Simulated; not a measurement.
Li2Se (anti-fluorite): measured values beside static-lattice DFT from the program (plane waves, PAW), each functional on its own relaxed cell.

Basis and source of the measured values:
- a, V: temperature not stated; as given in Syrotyuk, Shved, Condensed Matter Physics (2015), arXiv:1510.06546
- ΔH_f: room temperature; 298 K; as given in Yubo Zhang, Daniil A. Kitchaev, Julia Yang et al., npj Computational Materials (2018), doi:10.1038/s41524-018-0065-z

```tsv
quantity	measured	HSE06	LDA	PBE	PBEsol	r²SCAN
a (Å)	6.002	5.969	5.849	6.006	5.945	5.985
V (Å³/atom)	18.02	17.72	16.67	18.06	17.51	17.87
ΔH_f (eV/atom)	-1.45	–	-1.31	-1.27	-1.26	-1.43
```

Where the basis is not the static lattice, differences also hold thermal and zero-point effects, which the calculations leave out.

All cells were relaxed under the symmetry of their starts (and spin orders); stability against distortions was not tested throughout. Spin–orbit coupling is left out wherever it is not named.

Potentials: the later of the program's two PAW sets.

The program is a plane-wave DFT code.

Formation energies count from the lowest solids of the elements computed at the same level, not from gases.
